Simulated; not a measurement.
System: chalcopyrite AgAlS2. Method: PBEsol (plane waves, PAW).

Run with plane-wave cutoff 520 eV, 8×8×8 k mesh, Fermi–Dirac smearing 0.01 eV, no spin polarisation, scalar-relativistic PAW data made under PBE.

Cell (relaxed at this level):

```cif
data_Ag4Al4S8
_chemical_formula_sum 'Al4 Ag4 S8'
_space_group_name_H-M_alt 'I-42d'
_space_group_IT_number 122
_space_group_name_Hall 'I -4 2bw'
_cell_length_a 5.62710
_cell_length_b 5.62710
_cell_length_c 10.44828
_cell_angle_alpha 90.000
_cell_angle_beta 90.000
_cell_angle_gamma 90.000
loop_
_atom_site_label
_atom_site_type_symbol
_atom_site_symmetry_multiplicity
_atom_site_Wyckoff_symbol
_atom_site_fract_x
_atom_site_fract_y
_atom_site_fract_z
_atom_site_occupancy
Al1 Al 4 b 0.00000 0.00000 0.50000 1
Ag1 Ag 4 a 0.00000 0.00000 0.00000 1
S1 S 8 d 0.28728 0.25000 0.12500 1
```
(The calculation used a cell of 8 atoms; values per cell refer to that cell.)

Estimate the band gap that the calculation returns.


* **band gap**: 1.82 eV

Measured, for comparison: band gap 3.6 eV (temperature not stated, not corrected to a static lattice, direct or pseudo-direct at Γ; as tabulated in Ghosh et al. (2024), arXiv:2401.16805).

Spin–orbit coupling is not included.

Computed values are for the static lattice.
